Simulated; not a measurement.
**HO− (singlet): inputs that go wrong**

2 inputs are run for HO− (singlet) as typed; the log has to tell whether the result can be used and what must change.

Method: the settings change from run to run; program: unnamed code, Gaussian basis.

19 further runs of the same task are left out: 5 that didn't finish, 14 set aside as unsound or not needed. Runs told in other sessions of the task aren't counted.

### Step 1. The geometry

The geometry is a PBE0/def2-TZVPD stationary point (not a proven minimum) of the parent state, kept for this charge and spin.

2 atoms, charge -1, spin multiplicity 1.

Atoms are counted from 1 here; the program's logs count them from 0.

Bond lengths: O1–H2 1.006 Å.

### Step 2. Input 1

Contents of in.yaml:

```yaml
crystal:
  periodic: [false, false, false]
  atoms:
    - {symbol: O, position_ang: [0.000000, 0.000000, 0.000000]}
    - {symbol: H, position_ang: [0.000000, 0.000000, 1.006000]}
basis:
  gaussian: {orbitals: "6-31G*"}
total_charge: -1
correlation: {method: fic_mrcisd_q, electrons: outside_noble_gas, active_space: {window: {electrons: 2, orbitals: 2}, places: [1, 2]}}
```

Run with:

```bash
$ dft run in.yaml --threads 1 --pin off --events-out ev --progress --plain --max-ram 2393MiB
```

The program printed:

```text
Error: invalid value for `correlation.active_space`: name one of window, places and ras
```

It took 0.03 s on 1 thread of Intel Xeon at 2.80GHz, shared host.

**Diagnosis.** The run was refused. The active space is defined twice. Cure: keep one definition.

### Step 3. Input 2

Contents of in.yaml:

```yaml
crystal:
  periodic: [false, false, false]
  atoms:
    - {symbol: O, position_ang: [0.000000, 0.000000, 0.000000]}
    - {symbol: H, position_ang: [0.000000, 0.000000, 1.006000]}
basis:
  gaussian: {orbitals: def2-TZVP}
total_charge: -1
correlation: {active_space: {ras: {orbitals: [4, 0, 32], electrons: 28, max_holes: 2, max_particles: 2}, fixed_orbitals: true}}
accuracy: high
output: {forces: true}
```

Same command.

The program printed:

```text
Functional definition: HF
  name "HF"
  cite "Fock, Z. Phys. 61, 126 (1930) doi:10.1007/BF01340294"
  parent pbe
  exchange = exact_x
  correlation = 0
479 factors; integrals over basis functions are off by at most 3.2e-9 eV
mean field evaluation 1: about -2050.9834 eV, gradient 1.8e1 eV
mean field evaluation 2: about -2050.9881 eV, gradient 1.8e1 eV
mean field evaluation 4: about -2051.6016 eV, gradient 1.7e0 eV
mean field evaluation 8: about -2051.6094 eV, gradient 4.5e-5 eV
mean field -2051.60936975 eV, -75.3952537074 hartree, gradient 2.7e-8 eV, S^2 0.000000; 0 other end points of the search recorded, 0 dependent functions left out
reference -2051.60936975 eV, -75.3952537074 hartree; 5, 5 occupied and 32, 32 virtual orbitals, 479 factors
Error: 28 electrons in 36 orbitals form no window around the highest filled level of the reference
```

It took 0.18 s on 1 thread of Intel Xeon at 2.80GHz, shared host.

**Diagnosis.** The run stopped with an error. The electron count of the restricted space is wrong. Cure: count the correlated electrons again.

### Step 4. Summary

| input | level | ended | cause | time |
| --- | --- | --- | --- | --- |
| 1 | MRCISD+Q(2,2)/6-31G* | refused | the active space is defined twice | 0.03 s |
| 2 | CISD/def2-TZVP | stopped by an error | the electron count of the restricted space is wrong | 0.18 s |

1 refused, 1 stopped by an error.
